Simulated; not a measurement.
# SiCl (quartet): correlated methods under varied settings at distance Si1–Cl2 = 2.458 Å

What do other methods and options give for SiCl (quartet) at this geometry, and how long do they take?

Computed with an electronic-structure code, Gaussian basis. Level: the settings change from run to run.

17 further runs of the same task are left out: 14 that didn't finish, 3 set aside as unsound or not needed.

## Step 1: The system

The geometry derives from a PBE0/def2-TZVP stationary point (not a proven minimum). One bond is set to the value named and the two fragments are kept rigid.

2 atoms, charge 0, spin multiplicity 4.

Atoms are counted from 1 here; the program's logs count them from 0.

No contacts short enough for the rule that draws bonds.

## Step 2: CASSCF(9,7)/6-31G*

in.yaml reads:

```yaml
crystal:
  periodic: [false, false, false]
  atoms:
    - {symbol: Si, position_ang: [0.000000, 0.000000, 0.000000]}
    - {symbol: Cl, position_ang: [0.000000, 0.000000, 2.458000]}
basis:
  gaussian: {orbitals: "6-31G*"}
magnetization: {spin_polarized: false, initial_magnetization: 3}
correlation: {active_space: {window: {electrons: 9, orbitals: 7}, states: [{multiplicity: 4, weights: [1, 1]}], root: 0}}
accuracy: high
output: {forces: true}
```

Command:

```
$ dft run in.yaml --threads 1 --pin off --events-out ev --progress --plain --max-ram 2393MiB
```

Output:

```text
Functional definition: HF
  name "HF"
  cite "Fock, Z. Phys. 61, 126 (1930) doi:10.1007/BF01340294"
  parent pbe
  exchange = exact_x
  correlation = 0
626 factors; integrals over basis functions are off by at most 3.7e-9 eV
mean field evaluation 1: about -20360.8194 eV, gradient 7.4e0 eV
mean field evaluation 2: about -20360.8508 eV, gradient 7.4e0 eV
mean field evaluation 4: about -20361.5120 eV, gradient 1.6e0 eV
mean field evaluation 8: about -20361.5665 eV, gradient 8.5e-1 eV
mean field evaluation 16: about -20361.6550 eV, gradient 1.8e-4 eV
mean field evaluation 32: about -20361.0110 eV, gradient 2.7e-5 eV
mean field evaluation 64: about -20361.0110 eV, gradient 1.5e-2 eV
mean field -20361.65498891 eV, -748.2770192171 hartree, gradient 2.7e-8 eV, S^2 3.750000; 5 other end points of the search recorded, 0 dependent functions left out
reference -20361.65498891 eV, -748.2770192171 hartree; 17, 14 occupied and 21, 24 virtual orbitals, 626 factors
state -20362.23820182 eV, -748.2984518963 hartree
state -20361.22405130 eV, -748.2611825518 hartree
the calculation of the forces begins
Total energy: -20362.23820182 eV, -748.2984518963 hartree
Atom 0 at     0.000000     0.000000     0.000000 Å, force     0.000000    -0.000000     1.676642 eV/Å
Atom 1 at     0.000000     0.000000     2.458000 Å, force    -0.000000     0.000000    -1.676642 eV/Å
Dipole moment:     0.000000    -0.000000    -0.439936 e Å
```

It took 8 s on 1 thread of Arm Neoverse N1, shared host.

From the report: 245 determinants; active occupations (of the averaged states) 2.00, 1.96, 1.50, 1.48, 1.00, 1.00, 0.06.

## Step 3: MRCISD+Q(5,4)/6-31G

in.yaml reads:

```yaml
crystal:
  periodic: [false, false, false]
  atoms:
    - {symbol: Si, position_ang: [0.000000, 0.000000, 0.000000]}
    - {symbol: Cl, position_ang: [0.000000, 0.000000, 2.458000]}
basis:
  gaussian: {orbitals: 6-31G}
magnetization: {spin_polarized: false, initial_magnetization: 3}
correlation: {method: fic_mrcisd_q, electrons: outside_noble_gas, active_space: {window: {electrons: 5, orbitals: 4}}}
```

Launched as before.

Output, cut to the lines that bear on the results:

```text
Functional definition: HF
  name "HF"
  cite "Fock, Z. Phys. 61, 126 (1930) doi:10.1007/BF01340294"
  parent pbe
[...]
280 factors; integrals over basis functions are off by at most 1.2e-4 eV
[...]
mean field -20361.17460755 eV, -748.2593655277 hartree, gradient 9.8e-6 eV, S^2 3.750000; 7 other end points of the search recorded, 0 dependent functions left out
reference -20361.17460755 eV, -748.2593655277 hartree; 17, 14 occupied and 9, 12 virtual orbitals, 280 factors
state -20361.17460755 eV, -748.2593655277 hartree
contracted CI cycle   1: correlation 0.00000000 eV, 0.0000000000 hartree, residual 9.40e0 eV
contracted CI cycle   2: correlation -1.88395806 eV, -0.0692341816 hartree, residual 1.75e0 eV
contracted CI cycle   3: correlation -1.99409896 eV, -0.0732817852 hartree, residual 6.77e-1 eV
contracted CI cycle   4: correlation -2.00977430 eV, -0.0738578433 hartree, residual 2.46e-1 eV
contracted CI cycle   5: correlation -2.01186963 eV, -0.0739348454 hartree, residual 8.04e-2 eV
contracted CI cycle   6: correlation -2.01208896 eV, -0.0739429055 hartree, residual 2.69e-2 eV
contracted CI cycle   7: correlation -2.01211783 eV, -0.0739439665 hartree, residual 1.24e-2 eV
contracted CI cycle   8: correlation -2.01212572 eV, -0.0739442562 hartree, residual 7.11e-3 eV
contracted CI cycle   9: correlation -2.01212764 eV, -0.0739443270 hartree, residual 2.65e-3 eV
contracted CI cycle  10: correlation -2.01212789 eV, -0.0739443362 hartree, residual 8.40e-4 eV
state -20361.17460755 eV, -748.2593655277 hartree; corrected -20363.32240342 eV, -748.3382955700 hartree
WARN: 1 active orbitals are nearly empty or full. The corrections depend on them more than the energy does, and are more stable in an active space without them
Total energy: -20363.32240342 eV, -748.3382955700 hartree
```

Run time: 1.5 s. Hardware: 1 thread of Arm Neoverse N1, shared host.

From the report: 2 determinants; active occupations 2.00, 1.00, 1.00, 1.00. The report marks this result as in doubt.

## Step 4: BCCD on UHF/6-31++G**

in.yaml reads:

```yaml
crystal:
  periodic: [false, false, false]
  atoms:
    - {symbol: Si, position_ang: [0.000000, 0.000000, 0.000000]}
    - {symbol: Cl, position_ang: [0.000000, 0.000000, 2.458000]}
basis:
  gaussian: {orbitals: "6-31++G**"}
magnetization: {spin_polarized: true, initial_magnetization: 3}
correlation: {method: bccd, electrons: outside_noble_gas}
accuracy: high
output: {forces: true}
```

Same command.

Output, cut to the lines that bear on the results:

```text
Functional definition: HF
  name "HF"
  cite "Fock, Z. Phys. 61, 126 (1930) doi:10.1007/BF01340294"
  parent pbe
[...]
742 factors; integrals over basis functions are off by at most 3.8e-9 eV
[...]
mean field -20361.88665941 eV, -748.2855329507 hartree, gradient 2.6e-8 eV, S^2 3.800206; 9 other end points of the search recorded, 0 dependent functions left out
determinant -20361.88665941 eV, -748.2855329507 hartree, with singles and doubles -20366.95072304 eV, -748.4716338566 hartree
determinant -20361.25431058 eV, -748.2622945600 hartree, with singles and doubles -20366.26779282 eV, -748.4465366340 hartree
determinant -20360.05184421 eV, -748.2181047360 hartree, with singles and doubles -20365.21147836 eV, -748.4077177937 hartree
determinant -20359.67730576 eV, -748.2043407017 hartree, with singles and doubles -20364.85825703 eV, -748.3947371491 hartree
determinant -20359.56577825 eV, -748.2002421414 hartree, with singles and doubles -20364.76646989 eV, -748.3913640340 hartree
10 core orbitals not correlated: weight in the atoms' cores, before any rotation towards them, 1.000 or more for the frozen orbitals, at most 0.000 for the correlated occupied ones
reference -20361.88665941 eV, -748.2855329507 hartree; 7, 4 occupied and 29, 32 virtual orbitals, 742 factors
second order -4.33306784 eV of doubles, -0.00000000 eV of singles
cycle   1  -5.06597527 eV  change   -8.4e-2 eV  update   1.9e-2
[...]
cycle  24  -5.07373673 eV  change   1.7e-10 eV  update   1.1e-9
[...]
Total energy: -20366.96039614 eV, -748.4719893365 hartree
Atom 0 at     0.000000     0.000000     0.000000 Å, force     0.000000    -0.000000     1.669698 eV/Å
Atom 1 at     0.000000     0.000000     2.458000 Å, force    -0.000000     0.000000    -1.669698 eV/Å
Dipole moment:    -0.000000     0.000000    -0.341201 e Å
```

Wall time 17 s (1 thread of Arm Neoverse N1, shared host).

From the report: ⟨S²⟩ of the determinant 3.800 (pure quartet: 3.75); correlation -5.0737 eV; largest double amplitude 0.09.

## Step 5: CCSDT/6-31++G**

in.yaml reads:

```yaml
crystal:
  periodic: [false, false, false]
  atoms:
    - {symbol: Si, position_ang: [0.000000, 0.000000, 0.000000]}
    - {symbol: Cl, position_ang: [0.000000, 0.000000, 2.458000]}
basis:
  gaussian: {orbitals: "6-31++G**", fitting: {mean_field: def2-universal-jkfit}}
magnetization: {spin_polarized: false, initial_magnetization: 3}
hamiltonian: {xc: {name: B3LYP}}
correlation: {method: ccsdt, electrons: outside_noble_gas}
output: {forces: true}
```

Same command.

Output, cut to the lines that bear on the results:

```text
Functional definition: B3LYP
  name "B3LYP"
  cite "Stephens, Devlin, Chabalowski & Frisch, J. Phys. Chem. 98, 11623 (1994) doi:10.1021/j100096a001"
  cite "Becke, Phys. Rev. A 38, 3098 (1988) doi:10.1103/PhysRevA.38.3098"
  cite "Lee, Yang & Parr, Phys. Rev. B 37, 785 (1988) doi:10.1103/PhysRevB.37.785"
  cite "Vosko, Wilk & Nusair, Can. J. Phys. 58, 1200 (1980) doi:10.1139/p80-159"
[...]
256 factors; integrals over basis functions are off by at most 8.2e-2 eV
[...]
mean field -20395.71677304 eV, -749.5287666960 hartree, gradient 5.5e-6 eV, S^2 3.750000; 2 other end points of the search recorded, 0 dependent functions left out
[...]
10 core orbitals not correlated: weight in the atoms' cores, before any rotation towards them, 1.000 or more for the frozen orbitals, at most 0.000 for the correlated occupied ones
reference -20361.28082372 eV, -748.2632688998 hartree; 7, 4 occupied and 29, 32 virtual orbitals, 256 factors
second order -4.74751361 eV of doubles, -0.27951169 eV of singles
cycle   1  -5.35792890 eV  change   -3.3e-1 eV  update   7.1e-2
[...]
cycle  21  -5.73576987 eV  change   -2.5e-7 eV  update   2.0e-7
[...]
Total energy: -20367.01659359 eV, -748.4740545548 hartree
Atom 0 at     0.000000     0.000000     0.000000 Å, force     0.000000     0.000000     1.683907 eV/Å
Atom 1 at     0.000000     0.000000     2.458000 Å, force     0.000000     0.000000    -1.683907 eV/Å
Dipole moment:     0.000000     0.000000    -0.331745 e Å
```

Wall time 2.9 min (1 thread of Arm Neoverse N1, shared host); peak memory 0.98 GiB.

From the report: correlation -5.7358 eV; T1 0.020; largest double amplitude 0.10. The orbitals are Kohn-Sham ones, so correlation energy and T1 don't compare with those on Hartree-Fock orbitals.

## Step 6: The runs in one table

Where basis and cores are those of an earlier FCI/6-31G run (-20363.3258 eV), and the state is the same kind, the miss against it is given. † marks a result that the program doubts.

```csv
level,correlated,functions,energy (eV),from FCI (meV),time
"CASSCF(9,7)/6-31G* (lowest root of an average)",,38,-20362.2382,,8 s
"MRCISD+Q(5,4)/6-31G †",outside noble gas,26,-20363.3224,3.4,1.5 s
BCCD on UHF/6-31++G**,outside noble gas,46,-20366.9604,,17 s
CCSDT/6-31++G** (on B3LYP orbitals),outside noble gas,46,-20367.0166,,2.9 min
```

## Step 7: What came out

| quantity | value |
| --- | --- |
| runs | 4 |
| quickest | MRCISD+Q(5,4)/6-31G †, 1.5 s |
| slowest | CCSDT/6-31++G** (on B3LYP orbitals), 2.9 min |

What this shows: Total energies in different bases, with other cores or another treatment of relativity can't be set against each other. CCSDT/6-31++G** (on B3LYP orbitals) took 113 times as long as MRCISD+Q(5,4)/6-31G †; the jobs differ in more than the method.
